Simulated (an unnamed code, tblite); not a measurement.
# The cluster NbS₂: a ladder of methods and basis sets, part 2 of 2

Aim: run the doublet of the cluster NbS₂ at one geometry on many levels, and compare frontier levels, spin and run time.

unnamed code, Gaussian basis; as each input shows. The steps go on from the part before.

**16. CCSD(T)/def2-TZVPP**

in.yaml

```yaml
crystal:
  periodic: [false, false, false]
  atoms:
    - {symbol: Nb, position_ang: [1.158461, -0.765336, 0.011840]}
    - {symbol: S, position_ang: [-0.583741, 0.359864, -1.035771]}
    - {symbol: S, position_ang: [-0.574720, 0.405462, 1.023932]}
basis:
  gaussian: {orbitals: def2-TZVPP, initial_orbitals: start.molden}
magnetization: {spin_polarized: true, initial_magnetization: 1}
correlation: {method: ccsd_t}
scf: {omitted_lower_state_checks: [starts, cluster_reference]}
output: {orbitals: {seedname: orbitals}}
```

Command:

```bash
$ dft run in.yaml --threads 4 --pin off --events-out ev --progress --plain --max-ram 3916MiB
```

Standard output, cut to the lines that bear on the results:

```text
Functional definition: HF
  name "HF"
  cite "Fock, Z. Phys. 61, 126 (1930) doi:10.1007/BF01340294"
  parent pbe
[...]
866 factors; integrals over basis functions are off by at most 3.8e-4 eV
[...]
mean field -23169.07534845 eV, -851.4478144921 hartree, gradient 6.4e-6 eV, S^2 1.740774; 0 other end points of the search recorded, 0 dependent functions left out
10 core orbitals not correlated: weight in the atoms' cores, before any rotation towards them, 1.000 or more for the frozen orbitals, at most 0.000 for the correlated occupied ones
reference -23169.07534845 eV, -851.4478144921 hartree; 13, 12 occupied and 117, 118 virtual orbitals, 866 factors
second order -19.40915360 eV of doubles, -0.00000000 eV of singles
cycle   1  -19.07535393 eV  change    3.3e-1 eV  update   2.0e-1
[...]
cycle  25  -20.05574568 eV  change   -1.5e-5 eV  update   2.4e-5
perturbative correction -1.30059665 eV, -0.0477960452 hartree
WARN: the results are in doubt because among natural orbitals the method converges to other amplitudes
Total energy: -23190.43169077 eV, -852.2326455967 hartree
In doubt: among natural orbitals the method converges to other amplitudes
Checks for a lower state left out: starts, cluster_reference
```

It took 64 s on 4 threads of Arm Neoverse V2, shared host; peak memory 1.9 GiB.

Report: Hartree-Fock HOMO -7.93 eV, LUMO -0.33 eV (over both spins); ⟨S²⟩ 1.741 (pure: 0.75); T1 0.053. Doubts: state flagged by the program, large T1 diagnostic, spin contamination.

**17. MP2/def2-TZVP**

in.yaml

```yaml
crystal:
  periodic: [false, false, false]
  atoms:
    - {symbol: Nb, position_ang: [1.158461, -0.765336, 0.011840]}
    - {symbol: S, position_ang: [-0.583741, 0.359864, -1.035771]}
    - {symbol: S, position_ang: [-0.574720, 0.405462, 1.023932]}
basis:
  gaussian: {orbitals: def2-TZVP, initial_orbitals: start.molden}
magnetization: {spin_polarized: true, initial_magnetization: 1}
correlation: {method: mp2}
scf: {omitted_lower_state_checks: [starts]}
output: {orbitals: {seedname: orbitals}}
```

Launched as before.

Standard output:

```text
Functional definition: HF
  name "HF"
  cite "Fock, Z. Phys. 61, 126 (1930) doi:10.1007/BF01340294"
  parent pbe
  exchange = exact_x
  correlation = 0
these checks for a lower state are left out or cut short: starts
800 factors; integrals over basis functions are off by at most 9.4e-4 eV
mean field evaluation 1: about -23167.9835 eV, gradient 2.2e1 eV
mean field evaluation 2: about -23168.8519 eV, gradient 1.5e0 eV
mean field evaluation 4: about -23168.9546 eV, gradient 2.8e-1 eV
mean field evaluation 8: about -23168.9559 eV, gradient 7.2e-4 eV
mean field -23168.95585591 eV, -851.4434232225 hartree, gradient 4.3e-6 eV, S^2 1.741760; 0 other end points of the search recorded, 0 dependent functions left out
10 core orbitals not correlated: weight in the atoms' cores, before any rotation towards them, 1.000 or more for the frozen orbitals, at most 0.000 for the correlated occupied ones
reference -23168.95585591 eV, -851.4434232225 hartree; 13, 12 occupied and 91, 92 virtual orbitals, 800 factors
second order -17.58616824 eV of doubles, -0.00000000 eV of singles
Total energy: -23186.54202415 eV, -852.0897029848 hartree
Checks for a lower state left out: starts
```

Run time: 1.3 s. Hardware: 4 threads of Arm Neoverse V2, shared host.

Hartree-Fock HOMO -7.93 eV, LUMO -0.34 eV (over both spins); ⟨S²⟩ 1.742 (pure: 0.75). Doubts: spin contamination.

**18. RPA/def2-TZVP**

Edit in.yaml of step 17 so:

```diff
@@ -9,4 +9,4 @@
 magnetization: {spin_polarized: true, initial_magnetization: 1}
-correlation: {method: mp2}
+hamiltonian: {xc: pbe}
+correlation: {method: rpa}
 scf: {omitted_lower_state_checks: [starts]}
-output: {orbitals: {seedname: orbitals}}
```

Launched as before.

Standard output, cut to the lines that bear on the results:

```text
Functional definition: PBE
  name "PBE"
  cite "Perdew, Burke & Ernzerhof, Phys. Rev. Lett. 77, 3865 (1996) doi:10.1103/PhysRevLett.77.3865"
  parent pbe
[...]
800 factors; integrals over basis functions are off by at most 9.4e-4 eV
[...]
mean field -23212.43272860 eV, -853.0411688241 hartree, gradient 3.6e-6 eV, S^2 1.622572; 0 other end points of the search recorded, 0 dependent functions left out
10 core orbitals not correlated: weight in the atoms' cores, before any rotation towards them, 1.000 or more for the frozen orbitals, at most 0.000 for the correlated occupied ones
reference -23167.17575117 eV, -851.3780055797 hartree; 13, 12 occupied and 91, 92 virtual orbitals, 800 factors
Total energy: -23195.55520385 eV, -852.4209312296 hartree
Checks for a lower state left out: starts
```

It took 2.6 s on 4 threads of Arm Neoverse V2, shared host.

⟨S²⟩ 1.623 (pure: 0.75). Doubts: spin contamination.

**19. Levels side by side**

```tsv
level	functions	HOMO (eV)	LUMO (eV)	gap (eV)	⟨S²⟩	time
HF/def2-TZVP	114	-7.93	-0.34	7.59	1.742	1.9 s
PBE-D4/def2-SVP	67	-4.10	-3.31	0.79	1.620	1.2 s
PBE-D4/def2-TZVP	114	-4.11	-3.34	0.77	1.623	2.1 s
PBE-D4/def2-TZVPD	132	-4.13	-3.37	0.77	1.624	2.5 s
revPBE-D4/def2-TZVP	114	-4.08	-3.28	0.80	1.650	1.9 s
r2SCAN-D4/def2-TZVP	114	-4.41	-3.22	1.19	1.698	10 s
r2SCAN-D4/def2-TZVPD	132	-4.43	-3.24	1.19	1.698	12 s
B3LYP-D4/def2-TZVP	114	-4.94	-2.58	2.36	1.619	5.5 s
PBE0-D4/def2-SVP	67	-5.19	-2.37	2.82	1.681	2 s
PBE0-D4/def2-TZVP	114	-5.18	-2.39	2.79	1.683	17 s
PBE0-D4/def2-TZVPD	132	-5.20	-2.41	2.79	1.684	6.5 s
HSE06-D4/def2-TZVP	114	-4.78	-2.77	2.01	1.683	5.5 s
CAM-B3LYP-D4/def2-TZVP	114	-6.42	-1.60	4.82	1.644	7 s
```

The pieces so far (eV):

```tsv
basis	HF	MP2 correlation	CCSD correlation	(T)	total
def2-TZVPP	-23169.0753	-19.4092	-20.0557	-1.3006	-23190.4317
def2-TZVP	-23168.9559	-17.5862			-23186.5420 (MP2)
```

**20. Binding energy**

Free atoms were run apart at each level; binding is atoms less cluster, divided by the number of atoms, without zero-point or spin-orbit terms.

```tsv
level	binding an atom (eV)
HF/def2-TZVP†	1.011
HF/def2-TZVPP†	1.041
PBE-D4/def2-SVP†	2.917
PBE-D4/def2-TZVP†	2.994
PBE-D4/def2-TZVPD†	2.989
revPBE-D4/def2-TZVP†	2.868
r2SCAN-D4/def2-TZVP†	2.758
r2SCAN-D4/def2-TZVPD†	2.757
B3LYP-D4/def2-TZVP†	2.725
PBE0-D4/def2-SVP†	2.623
PBE0-D4/def2-TZVP†	2.717
PBE0-D4/def2-TZVPD†	2.716
HSE06-D4/def2-TZVP†	2.722
CAM-B3LYP-D4/def2-TZVP†	2.640
RPA/def2-TZVP†	2.357
MP2/def2-TZVP†	2.635
CCSD/def2-TZVPP†	2.360
CCSD(T)/def2-TZVPP†	2.626
```

† marks a level with a doubtful state (flagged, unstable or spin-contaminated).

**21. Summary of results**

This closing draws on all 2 parts.

```
                                                                   quantity                                    value
 gap in def2-TZVP, named functionals and Hartree-Fock, smallest and largest           0.77 eV (PBE-D4), 7.59 eV (HF)
                                     correlation energy, CCSD(T)/def2-TZVPP                                -21.36 eV
                                          correlation energy, MP2/def2-TZVP                                -17.59 eV
                                  binding an atom, functionals in def2-TZVP  2.64 (CAM-B3LYP-D4) to 2.99 eV (PBE-D4)
⟨S²⟩ in def2-TZVP, named functionals and Hartree-Fock, smallest and largest                             1.619, 1.742
                            PBE0 total energy, smallest basis above largest           8.12 eV (def2-SVP, def2-TZVPD)
```

Orbital gaps of the named functionals and Hartree-Fock in def2-TZVP span 0.77 eV (PBE-D4) to 7.59 eV (HF); exact exchange widens it. Over the named functionals and Hartree-Fock in def2-TZVP spin contamination reaches 0.99 (HF), and every level is far from pure, so all describe a mixture with higher spin. Notes on CCSD(T)/def2-TZVPP: large T1 diagnostic, spin contamination, state flagged by the program.

The slowest run with a step of its own, CCSD(T)/def2-TZVPP, took 64 s; the quickest functional in def2-TZVP took 1.9 s (shared host).
